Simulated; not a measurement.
# CH₂Al (doublet): PBE, BLYP, r2SCAN, B97M-V, PBE0, B3LYP, wB97M-V, B2PLYP over vertical spin and charge gaps, def2-QZVPP, part 2 of 3

Gaussian basis; def2-QZVPP, all electrons in the functionals, frozen cores in the correlation of double hybrids and RPA. Earlier steps stand in the parts before.

### Step 14. B97M-V, charge 0, doublet

File in.yaml:

```yaml
crystal:
  periodic: [false, false, false]
  atoms:
    - {symbol: Al, position_ang: [0.000000, -0.107766, 0.567543]}
    - {symbol: C, position_ang: [0.000000, 0.196499, -1.243154]}
    - {symbol: H, position_ang: [0.000000, 0.856616, 1.824835]}
    - {symbol: H, position_ang: [0.000000, -0.313339, -2.203862]}
basis:
  gaussian: {orbitals: "def2-QZVPP.json"}
magnetization: {spin_polarized: true, initial_magnetization: 1}
hamiltonian: {xc: {name: B97M-V}}
```

Command:

```sh
$ dft run in.yaml --threads 1 --pin off --events-out ev --progress --plain --max-ram 2393MiB
```

Output, cut to the lines that bear on the results:

```text
Functional definition: B97M-V
  name "B97M-V"
  cite "Mardirossian & Head-Gordon, J. Chem. Phys. 142, 074111 (2015) doi:10.1063/1.4907719"
  cite "Becke, J. Chem. Phys. 107, 8554 (1997) doi:10.1063/1.475007"
  cite "Vydrov & Van Voorhis, J. Chem. Phys. 133, 244103 (2010) doi:10.1063/1.3521275"
  # Of w^i u^j: cxij and so on, Table III.
[...]
  gx(w, u) = cx00 + cx01*u + cx02*u^2 + (cx10 + cx11*u)*w
[...]
  gos(w, u) = cos00 + cos01*u + cos03*u^3 + cos10*w + cos32*w^3*u^2
[...]
      + integral(e_c_pw_mod_opposite_spin*gos(b97_w_opposite, b97_u_opposite)) + vv10(b, c)
645 factors; their error is unknown
[...]
mean field -7661.47131785 eV, -281.5538777990 hartree, gradient 3.9e-5 eV, S^2 0.909837; 6 other end points of the search recorded, 0 dependent functions left out
reference -7661.47138656 eV, -281.5538803243 hartree; 11, 10 occupied and 176, 177 virtual orbitals, 645 factors
Total energy: -7661.47138656 eV, -281.5538803243 hartree
```

It took 31 s on 1 thread of Arm Neoverse V2, shared host; peak memory 0.39 GiB.

From the report: ⟨S²⟩ of the determinant 0.910 (pure doublet: 0.75).

### Step 15. B97M-V, charge 0, quartet

Changes to in.yaml since step 14:

```diff
@@ -9,3 +9,3 @@
   gaussian: {orbitals: "def2-QZVPP.json"}
-magnetization: {spin_polarized: true, initial_magnetization: 1}
+magnetization: {spin_polarized: true, initial_magnetization: 3}
 hamiltonian: {xc: {name: B97M-V}}
```

Same command.

Output, cut to the lines that bear on the results:

```text
Functional definition: B97M-V
  name "B97M-V"
  cite "Mardirossian & Head-Gordon, J. Chem. Phys. 142, 074111 (2015) doi:10.1063/1.4907719"
  cite "Becke, J. Chem. Phys. 107, 8554 (1997) doi:10.1063/1.475007"
  cite "Vydrov & Van Voorhis, J. Chem. Phys. 133, 244103 (2010) doi:10.1063/1.3521275"
  # Of w^i u^j: cxij and so on, Table III.
[...]
  gx(w, u) = cx00 + cx01*u + cx02*u^2 + (cx10 + cx11*u)*w
[...]
  gos(w, u) = cos00 + cos01*u + cos03*u^3 + cos10*w + cos32*w^3*u^2
[...]
      + integral(e_c_pw_mod_opposite_spin*gos(b97_w_opposite, b97_u_opposite)) + vv10(b, c)
645 factors; their error is unknown
[...]
mean field -7660.33828057 eV, -281.5122394471 hartree, gradient 4.8e-5 eV, S^2 3.759429; 0 other end points of the search recorded, 0 dependent functions left out
reference -7660.33835504 eV, -281.5122421840 hartree; 12, 9 occupied and 175, 178 virtual orbitals, 645 factors
Total energy: -7660.33835504 eV, -281.5122421840 hartree
```

It took 12 s on 1 thread of Arm Neoverse V2, shared host; peak memory 0.28 GiB.

From the report: ⟨S²⟩ of the determinant 3.759 (pure quartet: 3.75).

From charge 0, doublet: +1.133 eV.

### Step 16. B97M-V, charge 1, singlet

Changes to in.yaml since step 15:

```diff
@@ -9,3 +9,4 @@
   gaussian: {orbitals: "def2-QZVPP.json"}
-magnetization: {spin_polarized: true, initial_magnetization: 3}
+total_charge: 1
+magnetization: {spin_polarized: true, initial_magnetization: 0}
 hamiltonian: {xc: {name: B97M-V}}
```

Launched as before.

Output, cut to the lines that bear on the results:

```text
Functional definition: B97M-V
  name "B97M-V"
  cite "Mardirossian & Head-Gordon, J. Chem. Phys. 142, 074111 (2015) doi:10.1063/1.4907719"
  cite "Becke, J. Chem. Phys. 107, 8554 (1997) doi:10.1063/1.475007"
  cite "Vydrov & Van Voorhis, J. Chem. Phys. 133, 244103 (2010) doi:10.1063/1.3521275"
  # Of w^i u^j: cxij and so on, Table III.
[...]
  gx(w, u) = cx00 + cx01*u + cx02*u^2 + (cx10 + cx11*u)*w
[...]
  gos(w, u) = cos00 + cos01*u + cos03*u^3 + cos10*w + cos32*w^3*u^2
[...]
      + integral(e_c_pw_mod_opposite_spin*gos(b97_w_opposite, b97_u_opposite)) + vv10(b, c)
645 factors; their error is unknown
[...]
mean field -7653.11910179 eV, -281.2469395203 hartree, gradient 8.7e-6 eV, S^2 0.938311; 11 other end points of the search recorded, 0 dependent functions left out
reference -7653.11916092 eV, -281.2469416933 hartree; 10, 10 occupied and 177, 177 virtual orbitals, 645 factors
Total energy: -7653.11916092 eV, -281.2469416933 hartree
```

It took 1.7 min on 1 thread of Arm Neoverse V2, shared host; peak memory 0.51 GiB.

From the report: ⟨S²⟩ of the determinant 0.938 (pure singlet: 0.00). The determinant is far from a pure spin state, so its energy mixes those of several spin states (harmless only where they are near-degenerate, as at dissociation).

From charge 0, doublet: +8.352 eV.

### Step 17. B97M-V, charge 1, triplet

Changes to in.yaml since step 16:

```diff
@@ -10,3 +10,3 @@
 total_charge: 1
-magnetization: {spin_polarized: true, initial_magnetization: 0}
+magnetization: {spin_polarized: true, initial_magnetization: 2}
 hamiltonian: {xc: {name: B97M-V}}
```

The command is unchanged.

Output, cut to the lines that bear on the results:

```text
Functional definition: B97M-V
  name "B97M-V"
  cite "Mardirossian & Head-Gordon, J. Chem. Phys. 142, 074111 (2015) doi:10.1063/1.4907719"
  cite "Becke, J. Chem. Phys. 107, 8554 (1997) doi:10.1063/1.475007"
  cite "Vydrov & Van Voorhis, J. Chem. Phys. 133, 244103 (2010) doi:10.1063/1.3521275"
  # Of w^i u^j: cxij and so on, Table III.
[...]
  gx(w, u) = cx00 + cx01*u + cx02*u^2 + (cx10 + cx11*u)*w
[...]
  gos(w, u) = cos00 + cos01*u + cos03*u^3 + cos10*w + cos32*w^3*u^2
[...]
      + integral(e_c_pw_mod_opposite_spin*gos(b97_w_opposite, b97_u_opposite)) + vv10(b, c)
645 factors; their error is unknown
[...]
mean field -7653.49044081 eV, -281.2605859775 hartree, gradient 7.2e-5 eV, S^2 2.007995; 0 other end points of the search recorded, 0 dependent functions left out
reference -7653.49050107 eV, -281.2605881921 hartree; 11, 9 occupied and 176, 178 virtual orbitals, 645 factors
Total energy: -7653.49050107 eV, -281.2605881921 hartree
```

It took 12 s on 1 thread of Arm Neoverse V2, shared host; peak memory 0.28 GiB.

From the report: ⟨S²⟩ of the determinant 2.008 (pure triplet: 2.00).

From charge 0, doublet: +7.981 eV.

### Step 18. PBE0, charge 0, doublet

Changes to in.yaml since step 17:

```diff
@@ -9,4 +9,4 @@
   gaussian: {orbitals: "def2-QZVPP.json"}
-total_charge: 1
-magnetization: {spin_polarized: true, initial_magnetization: 2}
-hamiltonian: {xc: {name: B97M-V}}
+magnetization: {spin_polarized: true, initial_magnetization: 1}
+hamiltonian: {xc: {name: PBE0}}
+output: {orbitals: {seedname: orbitals}}
```

Same command.

Output, cut to the lines that bear on the results:

```text
Functional definition: PBE0
  name "PBE0"
  cite "Adamo & Barone, J. Chem. Phys. 110, 6158 (1999) doi:10.1063/1.478522"
  cite "Perdew, Burke & Ernzerhof, Phys. Rev. Lett. 77, 3865 (1996) doi:10.1103/PhysRevLett.77.3865"
  parent pbe
[...]
700 factors; their error is unknown
[...]
mean field -7658.36429436 eV, -281.4396967920 hartree, gradient 3.1e-5 eV, S^2 1.124591; 4 other end points of the search recorded, 0 dependent functions left out
reference -7658.36433119 eV, -281.4396981456 hartree; 11, 10 occupied and 176, 177 virtual orbitals, 700 factors
Total energy: -7658.36433119 eV, -281.4396981456 hartree
```

It took 9.5 s on 1 thread of Arm Neoverse V2, shared host; peak memory 0.3 GiB.

From the report: ⟨S²⟩ of the determinant 1.125 (pure doublet: 0.75).

### Step 19. PBE0, charge 0, quartet

Changes to in.yaml since step 18:

```diff
@@ -9,3 +9,3 @@
   gaussian: {orbitals: "def2-QZVPP.json"}
-magnetization: {spin_polarized: true, initial_magnetization: 1}
+magnetization: {spin_polarized: true, initial_magnetization: 3}
 hamiltonian: {xc: {name: PBE0}}
```

Same command.

Output, cut to the lines that bear on the results:

```text
Functional definition: PBE0
  name "PBE0"
  cite "Adamo & Barone, J. Chem. Phys. 110, 6158 (1999) doi:10.1063/1.478522"
  cite "Perdew, Burke & Ernzerhof, Phys. Rev. Lett. 77, 3865 (1996) doi:10.1103/PhysRevLett.77.3865"
  parent pbe
[...]
700 factors; their error is unknown
[...]
mean field -7657.45894686 eV, -281.4064258848 hartree, gradient 6.5e-5 eV, S^2 3.758540; 0 other end points of the search recorded, 0 dependent functions left out
reference -7657.45898633 eV, -281.4064273354 hartree; 12, 9 occupied and 175, 178 virtual orbitals, 700 factors
Total energy: -7657.45898633 eV, -281.4064273354 hartree
```

It took 3.7 s on 1 thread of Arm Neoverse V2, shared host; peak memory 0.3 GiB.

From the report: ⟨S²⟩ of the determinant 3.759 (pure quartet: 3.75).

From charge 0, doublet: +0.905 eV.

### Step 20. PBE0, charge 1, singlet

Changes to in.yaml since step 19:

```diff
@@ -9,3 +9,4 @@
   gaussian: {orbitals: "def2-QZVPP.json"}
-magnetization: {spin_polarized: true, initial_magnetization: 3}
+total_charge: 1
+magnetization: {spin_polarized: true, initial_magnetization: 0}
 hamiltonian: {xc: {name: PBE0}}
```

The command is unchanged.

Output, cut to the lines that bear on the results:

```text
Functional definition: PBE0
  name "PBE0"
  cite "Adamo & Barone, J. Chem. Phys. 110, 6158 (1999) doi:10.1063/1.478522"
  cite "Perdew, Burke & Ernzerhof, Phys. Rev. Lett. 77, 3865 (1996) doi:10.1103/PhysRevLett.77.3865"
  parent pbe
[...]
700 factors; their error is unknown
[...]
mean field -7650.12276985 eV, -281.1368263526 hartree, gradient 9.2e-6 eV, S^2 0.970784; 9 other end points of the search recorded, 0 dependent functions left out
reference -7650.12280072 eV, -281.1368274871 hartree; 10, 10 occupied and 177, 177 virtual orbitals, 700 factors
Total energy: -7650.12280072 eV, -281.1368274871 hartree
```

Wall time 29 s (1 thread of Arm Neoverse V2, shared host); peak memory 0.44 GiB.

From the report: ⟨S²⟩ of the determinant 0.971 (pure singlet: 0.00). The determinant is far from a pure spin state, so its energy mixes those of several spin states (harmless only where they are near-degenerate, as at dissociation).

From charge 0, doublet: +8.242 eV.

### Step 21. PBE0, charge 1, triplet

Changes to in.yaml since step 20:

```diff
@@ -10,3 +10,3 @@
 total_charge: 1
-magnetization: {spin_polarized: true, initial_magnetization: 0}
+magnetization: {spin_polarized: true, initial_magnetization: 2}
 hamiltonian: {xc: {name: PBE0}}
```

Same command.

Output, cut to the lines that bear on the results:

```text
Functional definition: PBE0
  name "PBE0"
  cite "Adamo & Barone, J. Chem. Phys. 110, 6158 (1999) doi:10.1063/1.478522"
  cite "Perdew, Burke & Ernzerhof, Phys. Rev. Lett. 77, 3865 (1996) doi:10.1103/PhysRevLett.77.3865"
  parent pbe
[...]
700 factors; their error is unknown
[...]
mean field -7650.49714714 eV, -281.1505844641 hartree, gradient 3.7e-5 eV, S^2 2.006885; 0 other end points of the search recorded, 0 dependent functions left out
reference -7650.49717908 eV, -281.1505856381 hartree; 11, 9 occupied and 176, 178 virtual orbitals, 700 factors
Total energy: -7650.49717908 eV, -281.1505856381 hartree
```

Run time: 4.3 s. Hardware: 1 thread of Arm Neoverse V2, shared host; peak memory 0.3 GiB.

From the report: ⟨S²⟩ of the determinant 2.007 (pure triplet: 2.00).

From charge 0, doublet: +7.867 eV.

### Step 22. B3LYP, charge 0, doublet

Changes to in.yaml since step 21:

```diff
@@ -9,5 +9,3 @@
   gaussian: {orbitals: "def2-QZVPP.json"}
-total_charge: 1
-magnetization: {spin_polarized: true, initial_magnetization: 2}
-hamiltonian: {xc: {name: PBE0}}
-output: {orbitals: {seedname: orbitals}}
+magnetization: {spin_polarized: true, initial_magnetization: 1}
+hamiltonian: {xc: {name: B3LYP}}
```

Launched as before.

Output, cut to the lines that bear on the results:

```text
Functional definition: B3LYP
  name "B3LYP"
  cite "Stephens, Devlin, Chabalowski & Frisch, J. Phys. Chem. 98, 11623 (1994) doi:10.1021/j100096a001"
  cite "Becke, Phys. Rev. A 38, 3098 (1988) doi:10.1103/PhysRevA.38.3098"
  cite "Lee, Yang & Parr, Phys. Rev. B 37, 785 (1988) doi:10.1103/PhysRevB.37.785"
  cite "Vosko, Wilk & Nusair, Can. J. Phys. 58, 1200 (1980) doi:10.1139/p80-159"
[...]
681 factors; their error is unknown
[...]
mean field -7663.66943344 eV, -281.6346570574 hartree, gradient 2.7e-5 eV, S^2 0.977391; 3 other end points of the search recorded, 0 dependent functions left out
reference -7663.66966711 eV, -281.6346656444 hartree; 11, 10 occupied and 176, 177 virtual orbitals, 681 factors
Total energy: -7663.66966711 eV, -281.6346656444 hartree
```

Wall time 7 s (1 thread of Arm Neoverse V2, shared host); peak memory 0.3 GiB.

From the report: ⟨S²⟩ of the determinant 0.977 (pure doublet: 0.75).

### Step 23. B3LYP, charge 0, quartet

Changes to in.yaml since step 22:

```diff
@@ -9,3 +9,3 @@
   gaussian: {orbitals: "def2-QZVPP.json"}
-magnetization: {spin_polarized: true, initial_magnetization: 1}
+magnetization: {spin_polarized: true, initial_magnetization: 3}
 hamiltonian: {xc: {name: B3LYP}}
```

Launched as before.

Output, cut to the lines that bear on the results:

```text
Functional definition: B3LYP
  name "B3LYP"
  cite "Stephens, Devlin, Chabalowski & Frisch, J. Phys. Chem. 98, 11623 (1994) doi:10.1021/j100096a001"
  cite "Becke, Phys. Rev. A 38, 3098 (1988) doi:10.1103/PhysRevA.38.3098"
  cite "Lee, Yang & Parr, Phys. Rev. B 37, 785 (1988) doi:10.1103/PhysRevB.37.785"
  cite "Vosko, Wilk & Nusair, Can. J. Phys. 58, 1200 (1980) doi:10.1139/p80-159"
[...]
681 factors; their error is unknown
[...]
mean field -7662.60505535 eV, -281.5955418840 hartree, gradient 3.5e-5 eV, S^2 3.757077; 0 other end points of the search recorded, 0 dependent functions left out
reference -7662.60529054 eV, -281.5955505268 hartree; 12, 9 occupied and 175, 178 virtual orbitals, 681 factors
Total energy: -7662.60529054 eV, -281.5955505268 hartree
```

Wall time 3.9 s (1 thread of Arm Neoverse V2, shared host); peak memory 0.3 GiB.

From the report: ⟨S²⟩ of the determinant 3.757 (pure quartet: 3.75).

From charge 0, doublet: +1.064 eV.

### Step 24. B3LYP, charge 1, singlet

Changes to in.yaml since step 23:

```diff
@@ -9,3 +9,4 @@
   gaussian: {orbitals: "def2-QZVPP.json"}
-magnetization: {spin_polarized: true, initial_magnetization: 3}
+total_charge: 1
+magnetization: {spin_polarized: true, initial_magnetization: 0}
 hamiltonian: {xc: {name: B3LYP}}
```

The command is unchanged.

Output, cut to the lines that bear on the results:

```text
Functional definition: B3LYP
  name "B3LYP"
  cite "Stephens, Devlin, Chabalowski & Frisch, J. Phys. Chem. 98, 11623 (1994) doi:10.1021/j100096a001"
  cite "Becke, Phys. Rev. A 38, 3098 (1988) doi:10.1103/PhysRevA.38.3098"
  cite "Lee, Yang & Parr, Phys. Rev. B 37, 785 (1988) doi:10.1103/PhysRevB.37.785"
  cite "Vosko, Wilk & Nusair, Can. J. Phys. 58, 1200 (1980) doi:10.1139/p80-159"
[...]
681 factors; their error is unknown
[...]
mean field -7655.38469999 eV, -281.3301987186 hartree, gradient 6.7e-6 eV, S^2 0.955172; 9 other end points of the search recorded, 0 dependent functions left out
reference -7655.38492019 eV, -281.3302068109 hartree; 10, 10 occupied and 177, 177 virtual orbitals, 681 factors
Total energy: -7655.38492019 eV, -281.3302068109 hartree
```

It took 33 s on 1 thread of Arm Neoverse V2, shared host; peak memory 0.44 GiB.

From the report: ⟨S²⟩ of the determinant 0.955 (pure singlet: 0.00). The determinant is far from a pure spin state, so its energy mixes those of several spin states (harmless only where they are near-degenerate, as at dissociation).

From charge 0, doublet: +8.285 eV.

### Step 25. B3LYP, charge 1, triplet

Changes to in.yaml since step 24:

```diff
@@ -10,3 +10,3 @@
 total_charge: 1
-magnetization: {spin_polarized: true, initial_magnetization: 0}
+magnetization: {spin_polarized: true, initial_magnetization: 2}
 hamiltonian: {xc: {name: B3LYP}}
```

Launched as before.

Output, cut to the lines that bear on the results:

```text
Functional definition: B3LYP
  name "B3LYP"
  cite "Stephens, Devlin, Chabalowski & Frisch, J. Phys. Chem. 98, 11623 (1994) doi:10.1021/j100096a001"
  cite "Becke, Phys. Rev. A 38, 3098 (1988) doi:10.1103/PhysRevA.38.3098"
  cite "Lee, Yang & Parr, Phys. Rev. B 37, 785 (1988) doi:10.1103/PhysRevB.37.785"
  cite "Vosko, Wilk & Nusair, Can. J. Phys. 58, 1200 (1980) doi:10.1139/p80-159"
[...]
681 factors; their error is unknown
[...]
mean field -7655.68104312 eV, -281.3410891278 hartree, gradient 2.8e-5 eV, S^2 2.005093; 0 other end points of the search recorded, 0 dependent functions left out
reference -7655.68126291 eV, -281.3410972048 hartree; 11, 9 occupied and 176, 178 virtual orbitals, 681 factors
Total energy: -7655.68126291 eV, -281.3410972048 hartree
```

It took 4.7 s on 1 thread of Arm Neoverse V2, shared host; peak memory 0.3 GiB.

From the report: ⟨S²⟩ of the determinant 2.005 (pure triplet: 2.00).

From charge 0, doublet: +7.988 eV.

(Continued in part 3 of 3.)
